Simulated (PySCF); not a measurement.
# NH (imidogen): UBHLYP/aug-cc-pVTZ

Aim: the vertical electron affinity of NH (imidogen) at UBHLYP/aug-cc-pVTZ, from 2 runs. The job is set up through a Python script.

The results are computed with PySCF 2.14.0.

3 further runs of the same task are left out: 3 set aside as unsound or not needed. Runs told in other sessions of the task aren't counted.

**What is known from experiment.**

Q: What is the bond length?
A: The isotope-independent Born–Oppenheimer equilibrium distance is 103.606721 ± 0.000013 pm, derived from a Dunham analysis of rotational and ro-vibrational data for NH, ¹⁵NH, ND and ¹⁵ND [1].

Q: What are the rotational constants of ¹⁵ND?
A: Millimetre and submillimetre-wave spectroscopy of a discharge in ¹⁵N₂, D₂ and argon, in a cell cooled by liquid nitrogen, gives B₀ = 261083.4809 ± 0.0096 MHz and B₁ = 253597.797 ± 0.024 MHz, with 1σ statistical errors [1]. Zero-point motion places B₀ about 1.4 % below the equilibrium constant, as half the step from B₀ to B₁ shows.

Q: How large is the spin-spin splitting?
A: For ¹⁵ND in v = 0, the same spectra give the electron spin-spin parameter λ₀ = 27544.852 ± 0.022 MHz [1]; the zero-field splitting D is 2λ.

Q: What are the hyperfine constants?
A: In v = 0 of ¹⁵ND, the Fermi contact constants b_F are −26.519 ± 0.020 MHz for ¹⁵N and −10.062 ± 0.021 MHz for D, and the dipolar constants c are 95.154 ± 0.056 MHz and 14.236 ± 0.078 MHz [1]. The deuterium quadrupole coupling eQq is 0.271 ± 0.093 MHz [1], so its 1σ error is about a third of the value.

Q: Where does NH emit?
A: A peak at 336.0 nm in the optical emission of an Ar/H₂/N₂ hollow cathode discharge is attributed, with reference to earlier work, to the A ³Π–X ³Σ⁻ band [2]. It is the position of an emission band, not a vertical excitation energy.

Sources

[1] "The rotational spectrum of $^{15}$ND. Isotopic-independent Dunham-type analysis of the imidogen radical" (2018, arXiv:1811.02370)
[2] "Generation of Ammonia in a Pulsed Hollow Cathode Discharge Operated in an Ar/H2/N2 Gas Mixture Detected by Fourier Transform Infrared" (2024, doi:10.1021/acssuschemeng.4c08054)

This is context; the session makes no direct comparison.

### 1 The system as given

NH has 2 atoms, charge 0, and is taken as a triplet. As SMILES, `[NH]`. The bond length is the measured one.

Bond lengths: N1–H2 1.036 Å.

### 2 A single-point energy at UBHLYP/aug-cc-pVTZ

input.py

```python
# imidogen
from pyscf import gto, dft

mol = gto.M(
    atom='''
N        0.000000       0.000000       0.000000
H        0.000000       0.000000       1.036210
''',
    verbose=3,
    charge=0,
    spin=2,
    basis='aug-cc-pvtz',
    max_memory=1860,
)

mf = dft.UKS(mol, xc='bhandhlyp')
mf.conv_tol = 1e-10
mf.grids.level = 5
mf.kernel()
if not mf.converged:
    mf = mf.newton().run(mf.mo_coeff, mf.mo_occ)

e_tot = mf.e_tot
print('Final energy', e_tot)
```

Launch:

```bash
$ OMP_NUM_THREADS=1 python input.py
```

Output:

```text
WARN: HOMO -0.231791315832263 >= LUMO -0.231791315832288

converged SCF energy = -55.221199309855  <S^2> = 2.0074659  2S+1 = 3.0049732
Final energy -55.22119930985495
```

Wall time 4.8 s (1 thread of Arm Neoverse V1, shared host); peak memory 0.32 GiB.

### 3 The doublet anion at the same level

calc.py

```python
from pyscf import gto, dft

molecule = gto.Mole()
molecule.atom = '''
N      0.000000     0.000000     0.000000
H      0.000000     0.000000     1.958153
'''
molecule.basis = 'aug-cc-pvtz'
molecule.verbose = 3
molecule.max_memory = 1860
molecule.charge = -1
molecule.unit = 'bohr'
molecule.spin = 1
molecule.build()

myscf = dft.UKS(molecule)
myscf.xc = 'bhandhlyp'
myscf.grids.level = 5
myscf.conv_tol = 1e-10
myscf.kernel()
if not myscf.converged:
    myscf = myscf.newton().run(myscf.mo_coeff, myscf.mo_occ)

e_final = myscf.e_tot
print('E(%s) = %.9f' % ('BHLYP', e_final))
```

Launch:

```bash
$ OMP_NUM_THREADS=1 python calc.py
```

Output:

```text
WARN: HOMO -0.231791321000209 >= LUMO -0.231791321000211

converged SCF energy = -55.2219402767352  <S^2> = 0.76118207  2S+1 = 2.011151
E(BHLYP) = -55.221940277
```

Wall time 5.7 s (1 thread of Arm Neoverse V1, shared host); peak memory 0.32 GiB.

### 4 Results

At UBHLYP/aug-cc-pVTZ:

```
                                         quantity         value
                         triplet NH: total energy  -55.22120 Eh
                        triplet NH: dipole moment        1.57 D
   triplet NH: HOMO energy (highest over α and β)     -11.45 eV
    triplet NH: LUMO energy (lowest over α and β)      -1.33 eV
                                 triplet NH: ⟨S²⟩         2.007
                      doublet anion: total energy  -55.22194 Eh
doublet anion: HOMO energy (highest over α and β)       0.90 eV
 doublet anion: LUMO energy (lowest over α and β)       3.96 eV
                              doublet anion: ⟨S²⟩         0.761
vertical electron affinity (to the doublet anion)      0.020 eV
```

In words: At fixed nuclei the extra electron is bound by 0.02 eV (1.9 kJ/mol). The HOMO (doublet anion) lies at positive energy, 0.90 eV, from the functional's self-interaction, a short basis or an electron that isn't bound; only total energies against the neutral tell.
